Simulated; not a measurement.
**Question.** HfO2 in space group P2_1/c (No. 14; Hf on 4e, O on 4e, O on 4e) is relaxed with plane-wave PAW r²SCAN. What lattice parameters of the conventional cell result?

**Answer.** a = 5.115 Å, b = 5.181 Å, c = 5.296 Å, β = 99.5°.

**Question.** Give the free coordinates with the occupied sites.

**Answer.** In one choice of origin and axes:

```tsv
atom	site	symmetry	x	y	z
Hf	4e	1	0.2762	0.0418	0.2082
O	4e	1	0.0699	0.3335	0.3443
O	4e	1	0.5520	0.2576	0.0215
```

**Question.** Is it a metal or does it have a gap at this level?

**Answer.** A gap of 4.59 eV, indirect.

Measured, for comparison: gap (eV) 5.70 [temperature not stated; as given in Kamal Choudhary, Qin Zhang, Andrew C.E. Reid et al., Scientific Data (2018), arXiv:1804.01032] against 4.59. The calculation is for a static lattice.

The cell was relaxed with r²SCAN under the symmetry of its start. No spin polarisation was allowed. Spin–orbit coupling is left out wherever it is not named.

Potentials: the later of the program's two PAW sets.
